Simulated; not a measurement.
In plane-wave PAW PBE+D3(BJ), Cr in the bcc (W type) structure (Im-3m) relaxes to a = 2.832 Å.

Electronic character: metallic (no gap). The magnetic state found is antiferromagnetic.

The elastic constants imply a Debye temperature near 616 K.

Measured, for comparison: a (Å) 2.877 [static lattice; 0 K; as given in H. Levämäki, M. P. J. Punkkinen, K. Kokko et al., Physical Review B (2014), arXiv:1402.3671] against 2.832. The calculation is for a static lattice.

Symmetry was held in the PBE+D3(BJ) relaxation, as lowered by the spin order. The final state is antiferromagnetic, chosen from 3 collinear starts compared on coarse meshes (ties went to the first, and starts can fall back to one state), not a proven ground state. Textbook magnetic order: a spin-density-wave antiferromagnet. The pairwise dispersion correction was not fitted to metals. As this level gives no gap, shear constants depend on the k-mesh and smearing (Fermi–Dirac, 0.1 eV here). On the denser mesh and wider smearing of the elastic run this cell carries a stress of 0.7 GPa.

Potentials: the later of the program's two PAW sets.
